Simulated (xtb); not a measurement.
**LiCl (SMILES [Li][Cl]): GFN2-xTB**

Wanted: a structure relaxation of LiCl. 

The results are computed with xtb 6.7.1.

3 further runs of the same task are left out: 2 that didn't finish, 1 set aside as unsound or not needed.

**1. Starting point**

The species is LiCl (2 atoms), meant as a singlet with charge 0. SMILES: `[Li][Cl]`. The shape comes from a force field and isn't a relaxed structure. The run starts from this shape.

Bond lengths: Li1–Cl2 2.289 Å.

**2. A structure relaxation at GFN2-xTB**

The input, .CHRG:

```
0
```

The input, .UHF:

```
0
```

The input, start.xyz:

```xyz
2
ClLi
Li     0.98910000    -0.37810000     0.49180000
Cl    -0.95960000     0.31790000    -0.48770000
```

Run with:

```bash
$ xtb start.xyz --json -o > xtb.out
```

Q: Predict the results. Wanted: total energy at the end; dipole moment; HOMO energy; LUMO energy; HOMO–LUMO gap; bond length; dispersion energy; mean polarisability.

Computed results:

Level: GFN2-xTB.

```
                      quantity         value
       total energy at the end   -4.87720 Eh
                 dipole moment        6.18 D
                   HOMO energy     -10.67 eV
                   LUMO energy      -6.71 eV
                 HOMO–LUMO gap       3.96 eV
                   bond length       1.957 Å
             dispersion energy  -0.83 kJ/mol
mean polarisability (D4 model)    40.4 bohr³
```

What this shows: At the final geometry: Bond lengths: Li1–Cl2 1.957 Å. The optimisation took 6 steps and changed the energy by -0.308 eV. The measured bond length is 2.021 Å (Huber and Herzberg, Constants of Diatomic Molecules); the computed value is 0.064 Å (3 %) too low.

**Sources of the measured values.**

From Huber and Herzberg, Constants of Diatomic Molecules, for the gas: bond length 2.02067 Å.

Cost: the xtb run behind this (2 atoms in its input) needed 0.03 s of wall time on one thread of Arm Neoverse V1. The host was shared with other jobs.
